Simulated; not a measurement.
CH2O3S, singlet: a pair in one relaxed arrangement.

in.yaml

```yaml
crystal:
  periodic: [false, false, false]
  atoms:
    - {symbol: C, position_ang: [0.024146, -0.043354, -1.357676]}
    - {symbol: O, position_ang: [0.455980, 0.891093, -0.740014]}
    - {symbol: H, position_ang: [0.213359, -0.145279, -2.440761]}
    - {symbol: H, position_ang: [-0.576378, -0.830688, -0.865958]}
    - {symbol: O, position_ang: [-1.117742, -0.459177, 1.406020]}
    - {symbol: S, position_ang: [-0.143347, 0.527482, 1.788732]}
    - {symbol: O, position_ang: [1.143882, 0.060021, 2.209558]}
basis:
  gaussian: {orbitals: "def2-TZVPPD.json"}
hamiltonian: {xc: {name: B3LYP}, dispersion: d4}
```

The basis file named in the input lies beside it (Basis Set Exchange, JSON).

Command:

```bash
dft run in.yaml --threads 4 --pin off --events-out ev --progress --plain --max-ram 9574MiB
```

Output of the program:

```
Functional definition: B3LYP
  name "B3LYP"
  cite "Stephens, Devlin, Chabalowski & Frisch, J. Phys. Chem. 98, 11623 (1994) doi:10.1021/j100096a001"
  cite "Becke, Phys. Rev. A 38, 3098 (1988) doi:10.1103/PhysRevA.38.3098"
  cite "Lee, Yang & Parr, Phys. Rev. B 37, 785 (1988) doi:10.1103/PhysRevB.37.785"
  cite "Vosko, Wilk & Nusair, Can. J. Phys. 58, 1200 (1980) doi:10.1139/p80-159"
  parameter a0 = 0.2
  parameter ax = 0.72
  parameter ac = 0.81
  exchange = (1 - a0 - ax)*slater_x + ax*b88_x + a0*exact_x
  correlation = (1 - ac)*vwn_rpa_c + ac*lyp_c
1188 factors; their error is unknown
mean field evaluation 1: about -18037.7221 eV, gradient 8.4e1 eV
mean field evaluation 2: about -18003.3561 eV, gradient 1.6e2 eV
mean field evaluation 4: about -18048.7508 eV, gradient 1.1e1 eV
mean field evaluation 8: about -18048.9513 eV, gradient 1.6e-1 eV
mean field evaluation 16: about -18048.9822 eV, gradient 5.0e-4 eV
mean field -18048.98224855 eV, -663.2878635945 hartree, gradient 6.6e-5 eV, S^2 0.000000; 0 other end points of the search recorded, 0 dependent functions left out
reference -18048.98253491 eV, -663.2878741182 hartree; 24, 24 occupied and 218, 218 virtual orbitals, 1188 factors
Total energy: -18049.19961790 eV, -663.2958517709 hartree
```

The run took about 3.2 s on 4 CPU threads of an Arm Neoverse V1 (shared host).
